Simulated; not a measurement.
Results of r²SCAN (plane waves, PAW) for fcc Pd.

Settings: plane-wave cutoff 500 eV, 32×32×32 k mesh, Fermi–Dirac smearing 0.1 eV, spin-polarised with parallel moments, scalar-relativistic PAW data made under PBE.

Computed at the level's own relaxed cell.

Task: What does this level give for the equilibrium volume per atom and lattice parameter a?

Result: 
equilibrium volume per atom: 14.98 Å³/atom
lattice parameter a: 3.913 Å

Measured, for comparison: equilibrium volume per atom 14.56 Å³/atom, lattice constant a 3.876 Å (static lattice: zero-point anharmonic expansion removed; as tabulated in Mejia-Rodriguez and Trickey (2018), arXiv:1807.09216). Computed (rounded) less measured: equilibrium volume per atom +2.9 %, lattice constant a +1.0 %.

Note: the run was started ferromagnetic and kept a moment of about 0.34 μB per atom, whereas real Pd is paramagnetic, with no magnetic order. Other magnetic states were not searched for.

Computed values are for the static lattice.
